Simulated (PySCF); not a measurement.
CHCl3, triplet, at the geometry of the source list (a higher spin typed on purpose: for a closed-shell molecule this is an excited state), with bond 5-2 at 1.3 times its length; B3LYP/3-21G in PySCF.

Input for PySCF:
```python
from pyscf import gto, scf, dft

mol = gto.M(
    atom='''
Cl   -0.80000000    1.48110000   -0.43510000
C     0.00290000    0.00110000    0.11580000
Cl   -0.90250000   -1.42970000   -0.40560000
Cl    1.66890000   -0.06370000   -0.48340000
H     0.03891000    0.01423000    1.53618000
''',
    basis='3-21g',
    spin=2,
    verbose=4,
)

mf = dft.UKS(mol)
mf.xc = 'b3lyp'
mf.diis = False
mf.damp = 0.3
mf.diis_start_cycle = 200
mf.max_cycle = 150
mf.kernel()
mf.analyze()
```

Task: Write the output that PySCF gives for this input, abridged.

Result: 
```
PySCF version 2.14.0

[INPUT] verbose = 4
[INPUT] num. atoms = 5
[INPUT] num. electrons = 58
[INPUT] charge = 0
[INPUT] spin (= nelec alpha-beta = 2S) = 2
[INPUT] symmetry False subgroup None
[INPUT] Mole.unit = angstrom
[INPUT] Symbol           X                Y                Z      unit          X                Y                Z       unit  Magmom
[...]
nuclear repulsion = 261.541771689871
number of shells = 28
number of NR pGTOs = 99
number of NR cGTOs = 50
basis = 3-21g
ecp = {}

******** <class 'pyscf.dft.uks.UKS'> ********
method = UKS
initial guess = minao
damping factor = 0.3
level_shift factor = 0
DIIS disabled
SCF conv_tol = 1e-09
SCF conv_tol_grad = None
SCF max_cycles = 150
direct_scf = True
direct_scf_tol = 1e-13
number electrons alpha = 30  beta = 28
XC library pyscf.dft.libxc version 7.1.2
    S. Lehtola, C. Steigemann, M. J. T. Oliveira, and M. A. L. Marques,  SoftwareX 7, 1–5 (2018)
XC functionals = b3lyp
    P. J. Stephens, F. J. Devlin, C. F. Chabalowski, and M. J. Frisch,  J. Phys. Chem. 98, 11623 (1994)
radial grids:
    Treutler-Ahlrichs [JCP 102, 346 (1995); DOI:10.1063/1.469408] (M4) radial grids

becke partition: Becke, JCP 88, 2547 (1988); DOI:10.1063/1.454033
pruning grids: <function nwchem_prune>
grids dens level: 3
symmetrized grids: False
atomic radii adjust function: <function treutler_atomic_radii_adjust>
small_rho_cutoff = 0
Set gradient conv threshold to 3.16228e-05
tot grids = 80568
init E= -1411.86402535015

cycle= 1 E= -1412.11522389319  delta_E= -0.251  |g|= 0.347  |ddm|= 4.73

cycle= 2 E= -1412.10890943725  delta_E= 0.00631  |g|= 0.397  |ddm|= 2.25

cycle= 3 E= -1412.10737328337  delta_E= 0.00154  |g|= 0.378  |ddm|= 1.94

cycle= 4 E= -1412.09489002472  delta_E= 0.0125  |g|= 0.428  |ddm|= 2.19

cycle= 5 E= -1412.0905328753  delta_E= 0.00436  |g|= 0.41  |ddm|= 2.12

cycle= 6 E= -1412.07220643725  delta_E= 0.0183  |g|= 0.474  |ddm|= 2.33

cycle= 7 E= -1412.06575646783  delta_E= 0.00645  |g|= 0.452  |ddm|= 2.36

cycle= 8 E= -1412.04068803522  delta_E= 0.0251  |g|= 0.53  |ddm|= 2.55

cycle= 9 E= -1412.03299833663  delta_E= 0.00769  |g|=  0.5  |ddm|= 2.65

cycle= 10 E= -1411.99993679946  delta_E= 0.0331  |g|= 0.595  |ddm|= 2.83

cycle= 11 E= -1411.992213253  delta_E= 0.00772  |g|= 0.553  |ddm|= 2.96

cycle= 12 E= -1411.9499598839  delta_E= 0.0423  |g|= 0.667  |ddm|= 3.14

cycle= 13 E= -1411.94413434597  delta_E= 0.00583  |g|= 0.608  |ddm|= 3.29

cycle= 14 E= -1411.89206348551  delta_E= 0.0521  |g|= 0.743  |ddm|= 3.46

cycle= 15 E= -1411.89085972892  delta_E= 0.0012  |g|= 0.663  |ddm|= 3.61

cycle= 16 E= -1411.82920007471  delta_E= 0.0617  |g|= 0.818  |ddm|= 3.76

cycle= 17 E= -1411.83570896579  delta_E= -0.00651  |g|= 0.714  |ddm|= 3.91

cycle= 18 E= -1411.76505663374  delta_E= 0.0707  |g|= 0.888  |ddm|= 4.04

cycle= 19 E= -1411.78204007068  delta_E= -0.017  |g|= 0.759  |ddm|= 4.18

cycle= 20 E= -1411.70156975756  delta_E= 0.0805  |g|= 0.951  |ddm|= 4.27

cycle= 21 E= -1411.73120734008  delta_E= -0.0296  |g|= 0.798  |ddm|=  4.4

cycle= 22 E= -1411.63769142628  delta_E= 0.0935  |g|= 1.01  |ddm|= 4.48

cycle= 23 E= -1411.68207163035  delta_E= -0.0444  |g|= 0.833  |ddm|=  4.6

cycle= 24 E= -1411.57585342582  delta_E= 0.106  |g|= 1.06  |ddm|= 4.66

cycle= 25 E= -1411.63646305335  delta_E= -0.0606  |g|= 0.863  |ddm|= 4.77

cycle= 26 E= -1411.52335129303  delta_E= 0.113  |g|=  1.1  |ddm|= 4.81

cycle= 27 E= -1411.59922267113  delta_E= -0.0759  |g|= 0.886  |ddm|= 4.89

cycle= 28 E= -1411.45806225479  delta_E= 0.141  |g|= 1.14  |ddm|= 4.94

cycle= 29 E= -1411.54510130329  delta_E= -0.087  |g|= 0.917  |ddm|= 5.06

cycle= 30 E= -1411.35983460283  delta_E= 0.185  |g|=  1.2  |ddm|= 5.12

cycle= 31 E= -1411.47247641453  delta_E= -0.113  |g|= 0.956  |ddm|= 5.24

cycle= 32 E= -1411.27591882801  delta_E= 0.197  |g|= 1.24  |ddm|= 5.28

cycle= 33 E= -1411.42774606872  delta_E= -0.152  |g|= 0.981  |ddm|= 5.32

cycle= 34 E= -1411.22944701158  delta_E= 0.198  |g|= 1.27  |ddm|= 5.33

cycle= 35 E= -1411.40906092903  delta_E= -0.18  |g|= 0.991  |ddm|= 5.33

cycle= 36 E= -1411.21125967594  delta_E= 0.198  |g|= 1.27  |ddm|= 5.33

cycle= 37 E= -1411.40512816183  delta_E= -0.194  |g|= 0.994  |ddm|= 5.31

cycle= 38 E= -1411.20781074196  delta_E= 0.197  |g|= 1.27  |ddm|= 5.31

cycle= 39 E= -1411.40743468993  delta_E= -0.2  |g|= 0.992  |ddm|= 5.29

cycle= 40 E= -1411.21018696777  delta_E= 0.197  |g|= 1.27  |ddm|= 5.28

cycle= 41 E= -1411.41145994585  delta_E= -0.201  |g|= 0.99  |ddm|= 5.27

cycle= 42 E= -1411.21406647862  delta_E= 0.197  |g|= 1.26  |ddm|= 5.26

cycle= 43 E= -1411.4153162846  delta_E= -0.201  |g|= 0.988  |ddm|= 5.25

cycle= 44 E= -1411.21772436237  delta_E= 0.198  |g|= 1.26  |ddm|= 5.25

cycle= 45 E= -1411.4184003536  delta_E= -0.201  |g|= 0.986  |ddm|= 5.24

cycle= 46 E= -1411.2206259144  delta_E= 0.198  |g|= 1.26  |ddm|= 5.24

cycle= 47 E= -1411.42063858912  delta_E= -0.2  |g|= 0.984  |ddm|= 5.24

cycle= 48 E= -1411.22271668986  delta_E= 0.198  |g|= 1.25  |ddm|= 5.24

cycle= 49 E= -1411.42214189127  delta_E= -0.199  |g|= 0.983  |ddm|= 5.23

cycle= 50 E= -1411.22410747197  delta_E= 0.198  |g|= 1.25  |ddm|= 5.23

cycle= 51 E= -1411.42306360281  delta_E= -0.199  |g|= 0.983  |ddm|= 5.23

cycle= 52 E= -1411.22494575837  delta_E= 0.198  |g|= 1.25  |ddm|= 5.23

cycle= 53 E= -1411.4235473117  delta_E= -0.199  |g|= 0.982  |ddm|= 5.23

cycle= 54 E= -1411.22536864015  delta_E= 0.198  |g|= 1.25  |ddm|= 5.23

cycle= 55 E= -1411.42371166574  delta_E= -0.198  |g|= 0.982  |ddm|= 5.23

cycle= 56 E= -1411.22548919094  delta_E= 0.198  |g|= 1.25  |ddm|= 5.23

cycle= 57 E= -1411.42364928726  delta_E= -0.198  |g|= 0.982  |ddm|= 5.23

cycle= 58 E= -1411.22539565843  delta_E= 0.198  |g|= 1.25  |ddm|= 5.23

cycle= 59 E= -1411.42343031712  delta_E= -0.198  |g|= 0.982  |ddm|= 5.23

cycle= 60 E= -1411.22515487283  delta_E= 0.198  |g|= 1.25  |ddm|= 5.23

cycle= 61 E= -1411.42310689138  delta_E= -0.198  |g|= 0.982  |ddm|= 5.23

[...]

cycle= 116 E= -1411.21704054457  delta_E= 0.198  |g|= 1.26  |ddm|= 5.25

cycle= 117 E= -1411.41520314993  delta_E= -0.198  |g|= 0.986  |ddm|= 5.25

cycle= 118 E= -1411.21692734059  delta_E= 0.198  |g|= 1.26  |ddm|= 5.25

cycle= 119 E= -1411.41509596788  delta_E= -0.198  |g|= 0.987  |ddm|= 5.25

cycle= 120 E= -1411.21682098539  delta_E= 0.198  |g|= 1.26  |ddm|= 5.25

cycle= 121 E= -1411.41499523863  delta_E= -0.198  |g|= 0.987  |ddm|= 5.25

cycle= 122 E= -1411.21672102915  delta_E= 0.198  |g|= 1.26  |ddm|= 5.25

cycle= 123 E= -1411.4149005409  delta_E= -0.198  |g|= 0.987  |ddm|= 5.25

cycle= 124 E= -1411.21662705431  delta_E= 0.198  |g|= 1.26  |ddm|= 5.25

cycle= 125 E= -1411.41481148353  delta_E= -0.198  |g|= 0.987  |ddm|= 5.26

cycle= 126 E= -1411.2165386732  delta_E= 0.198  |g|= 1.26  |ddm|= 5.26

cycle= 127 E= -1411.41472770322  delta_E= -0.198  |g|= 0.987  |ddm|= 5.26

cycle= 128 E= -1411.21645552573  delta_E= 0.198  |g|= 1.26  |ddm|= 5.26

cycle= 129 E= -1411.41464886241  delta_E= -0.198  |g|= 0.987  |ddm|= 5.26

cycle= 130 E= -1411.21637727737  delta_E= 0.198  |g|= 1.26  |ddm|= 5.26

cycle= 131 E= -1411.41457464731  delta_E= -0.198  |g|= 0.987  |ddm|= 5.26

cycle= 132 E= -1411.21630361708  delta_E= 0.198  |g|= 1.26  |ddm|= 5.26

cycle= 133 E= -1411.41450476604  delta_E= -0.198  |g|= 0.987  |ddm|= 5.26

cycle= 134 E= -1411.2162342556  delta_E= 0.198  |g|= 1.26  |ddm|= 5.26

cycle= 135 E= -1411.41443894701  delta_E= -0.198  |g|= 0.987  |ddm|= 5.26

cycle= 136 E= -1411.21616892372  delta_E= 0.198  |g|= 1.26  |ddm|= 5.26

cycle= 137 E= -1411.41437693732  delta_E= -0.198  |g|= 0.987  |ddm|= 5.26

cycle= 138 E= -1411.21610737076  delta_E= 0.198  |g|= 1.26  |ddm|= 5.26

cycle= 139 E= -1411.41431850134  delta_E= -0.198  |g|= 0.987  |ddm|= 5.26

cycle= 140 E= -1411.21604936315  delta_E= 0.198  |g|= 1.26  |ddm|= 5.26

cycle= 141 E= -1411.41426341943  delta_E= -0.198  |g|= 0.987  |ddm|= 5.26

cycle= 142 E= -1411.21599468312  delta_E= 0.198  |g|= 1.26  |ddm|= 5.26

cycle= 143 E= -1411.41421148668  delta_E= -0.198  |g|= 0.987  |ddm|= 5.26

cycle= 144 E= -1411.21594312755  delta_E= 0.198  |g|= 1.26  |ddm|= 5.26

cycle= 145 E= -1411.41416251184  delta_E= -0.198  |g|= 0.987  |ddm|= 5.26

cycle= 146 E= -1411.21589450684  delta_E= 0.198  |g|= 1.26  |ddm|= 5.26

cycle= 147 E= -1411.41411631631  delta_E= -0.198  |g|= 0.987  |ddm|= 5.26

cycle= 148 E= -1411.21584864388  delta_E= 0.198  |g|= 1.26  |ddm|= 5.26

cycle= 149 E= -1411.41407273319  delta_E= -0.198  |g|= 0.987  |ddm|= 5.26

cycle= 150 E= -1411.21580537319  delta_E= 0.198  |g|= 1.26  |ddm|= 5.26
SCF not converged.
SCF energy = -1411.21580537319 after 150 cycles  <S^2> = 2.015369  2S+1 = 3.0102286
**** SCF Summaries ****
Total Energy =                       -1411.215805373185958
Nuclear Repulsion Energy =             261.541771689870643
One-electron Energy =                -2466.569329533145719
Two-electron Energy =                  793.811752470089004
Two-electron Coulomb Energy =          884.028774259787951
DFT Exchange-Correlation Energy =      -90.217021789699004
**** MO energy ****
                             alpha | beta                alpha | beta
[...]
To work with the spin densities directly, `use mulliken_meta_spin()` only printing them here.

 ** Mulliken spin pop alpha/beta on meta-lowdin orthogonal AOs **
 ** Mulliken Spin Density (per AO)  **
spin_pop of  0 Cl 1s        0.00000
spin_pop of  0 Cl 2s       -0.00000
spin_pop of  0 Cl 3s        0.00292
spin_pop of  0 Cl 4s        0.00059
spin_pop of  0 Cl 2px      -0.00000
spin_pop of  0 Cl 2py       0.00000
spin_pop of  0 Cl 2pz       0.00000
spin_pop of  0 Cl 3px       0.00578
spin_pop of  0 Cl 3py       0.05234
spin_pop of  0 Cl 3pz       0.01763
spin_pop of  0 Cl 4px       0.00011
spin_pop of  0 Cl 4py       0.00024
spin_pop of  0 Cl 4pz       0.00101
spin_pop of  1 C 1s       -0.00000
spin_pop of  1 C 2s        0.14244
spin_pop of  1 C 3s        0.00169
spin_pop of  1 C 2px       0.02804
spin_pop of  1 C 2py       0.03240
spin_pop of  1 C 2pz       0.15135
spin_pop of  1 C 3px       0.00138
spin_pop of  1 C 3py       0.00078
spin_pop of  1 C 3pz       0.00107
spin_pop of  2 Cl 1s        0.00000
spin_pop of  2 Cl 2s       -0.00000
spin_pop of  2 Cl 3s        0.00943
spin_pop of  2 Cl 4s        0.00096
spin_pop of  2 Cl 2px       0.00007
spin_pop of  2 Cl 2py       0.00002
spin_pop of  2 Cl 2pz       0.00000
spin_pop of  2 Cl 3px       0.60877
spin_pop of  2 Cl 3py       0.15693
spin_pop of  2 Cl 3pz       0.01859
spin_pop of  2 Cl 4px       0.00123
spin_pop of  2 Cl 4py       0.00067
spin_pop of  2 Cl 4pz       0.00089
spin_pop of  3 Cl 1s        0.00000
spin_pop of  3 Cl 2s       -0.00000
spin_pop of  3 Cl 3s        0.00298
spin_pop of  3 Cl 4s        0.00059
spin_pop of  3 Cl 2px       0.00000
spin_pop of  3 Cl 2py       0.00000
spin_pop of  3 Cl 2pz       0.00000
spin_pop of  3 Cl 3px       0.02658
spin_pop of  3 Cl 3py       0.04254
spin_pop of  3 Cl 3pz       0.01830
spin_pop of  3 Cl 4px       0.00021
spin_pop of  3 Cl 4py       0.00011
spin_pop of  3 Cl 4pz       0.00102
spin_pop of  4 H 1s        0.64640
spin_pop of  4 H 2s        0.02395
 ** Mulliken Spin Density (per atom)  **
spin density of  0 Cl =      0.08062
spin density of  1 C =      0.35915
spin density of  2 Cl =      0.79754
spin density of  3 Cl =      0.09234
spin density of  4 H =      0.67035
 ** Mulliken pop alpha/beta on meta-lowdin orthogonal AOs **
 ** Mulliken pop       alpha | beta **
In total            30.00000 | 28.00000
 ** Mulliken atomic charges   ( Nelec_alpha | Nelec_beta ) **
charge of  0Cl =      0.24492  (     8.41785      8.33723 )
charge of  1C =     -1.59341  (     3.97628      3.61713 )
charge of  2Cl =      1.39615  (     8.20070      7.40315 )
charge of  3Cl =      0.26979  (     8.41127      8.31894 )
charge of  4H =     -0.31745  (     0.99390      0.32355 )
Dipole moment(X, Y, Z, Debye): -5.05790, -8.17721, -8.55471
```

The run did not converge; its last values are not results.
